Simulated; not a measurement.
With the unnamed program at the PBEsol level (PAW), TiRh in the L1₀ or tetragonal B2 structure (P4/mmm) relaxes to a = 2.926 Å, c = 3.370 Å. Its formation energy from the elements is -0.74 eV/atom, with no fitted shifts.

Electronic character: metallic (no gap). Gap from PBEsol with spin–orbit coupling: none (metallic).

An equation-of-state fit gives a bulk modulus of 209 GPa. The relaxed-ion elastic constants in GPa are C11 = 298, C12 = 144, C13 = 181, C33 = 281, C44 = 60.4, C66 = 51.6. The elastic constants imply a Debye temperature near 358 K. The highest mode at Γ lies at 5.98 THz.

Measured, for comparison: ΔH_f (eV/atom) -0.77 [room temperature; 298 K; as given in Amanda Wang, Ryan Kingsbury, Matthew McDermott et al., Scientific Reports (2021), doi:10.1038/s41598-021-94550-5] against -0.74. The calculation is for a static lattice.

The workflow started from a Materials Project entry (that database holds measured and hypothetical structures alike); the Crystallography Open Database files this formula in space group No. 123, but the cells were not matched. Its standing as an ambient phase is unchecked. Symmetry was held in the PBEsol relaxation; of distortions, only those at the zone centre were tested. No spin polarisation was allowed. As this level gives no gap, shear constants depend on the k-mesh and smearing (Fermi–Dirac, 0.1 eV here). As this level gives no gap, phonon frequencies hold no LO–TO term and depend on the k-mesh and smearing (Fermi–Dirac, 0.1 eV here). Axis ratios of metals converge slowly with the k-mesh, so a and c are less sure than the volume. On the denser mesh and wider smearing of the elastic run this cell carries a stress of 0.3 GPa. The references are the lowest solids computed at this level, not always the standard phases. Spin–orbit coupling is left out wherever it is not named.

Potentials: the later of the program's two PAW sets.
